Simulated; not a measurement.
# Computed properties of Eu

Eu:
```
Eu
1.0
   -2.21410     2.21410     2.21410
    2.21410    -2.21410     2.21410
    2.21410     2.21410    -2.21410
Eu
1
Direct
  0.00000   0.00000   0.00000
```
The run is spin-polarised; directions of the spins, atom by atom: ↑.

Space group Im-3m (No. 229), bcc (W type); conventional cell a = b = c = 4.4282 Å, α = β = γ = 90.00°.

Method: the unnamed program at the r²SCAN+D4 level (PAW). The cell and atoms are relaxed at this level. Other levels are named where they apply.

### Cell and energy

| Item | Result |
|---|---|
| Volume per atom | 43.42 Å³ |
| Density | 5.81 g/cm³ |

### Electronic structure

| Item | Result |
|---|---|
| Electronic character | metallic (no gap) |
| Density of states at the Fermi level | 1.8 states/eV per atom (mean over ±0.08 eV) |

### Magnetism

| Quantity | Value |
|---|---|
| Magnetic order | ferromagnetic |
| Net moment | 7.86 μB per atom |

### Mechanics

| Property | Result |
|---|---|
| Bulk modulus (Birch–Murnaghan fit) | 14.6 GPa |
| Pressure derivative B′ | 3.5 |
| Elastic constants (relaxed ions, GPa) | C11 = 17.7, C12 = 12.9, C44 = 12.9 |
| Mechanical stability | stable (all eigenvalues of C positive) |
| Hill bulk and shear moduli | 14.5 and 6.7 GPa |
| Young's modulus | 17.4 GPa |
| Poisson's ratio | 0.30 |
| Debye temperature from the elastic constants | 101 K |

Measured values beside these (the calculation is for a static lattice, so differences also hold thermal and zero-point effects unless the basis says static lattice):

| quantity | measured | r²SCAN+D4 | basis and source |
|---|---|---|---|
| B₀ (GPa) | 10.9 | 14.6 | room temperature; as given in arXiv:1012.3782 |

Symmetry was held in the r²SCAN+D4 relaxation. Spin order of the final state: ferromagnetic, chosen from 3 collinear starts compared on coarse meshes (ties went to the first, and starts can fall back to one state), not a proven ground state. Textbook magnetic order: helical. The 4f shell is in the valence, and the state reached may lie above the lowest one. Other orbital occupations within this spin state were not tried. No Hubbard U is applied. The pairwise dispersion correction was not fitted to metals. As this level gives no gap, shear constants depend on the k-mesh and smearing (Fermi–Dirac, 0.1 eV here). Spin–orbit coupling is left out wherever it is not named.

Potentials: the earlier of the program's two PAW sets. The files were generated under PBE; for other functionals the program regenerates the frozen cores, and for LDA and PBEsol the local potential too.
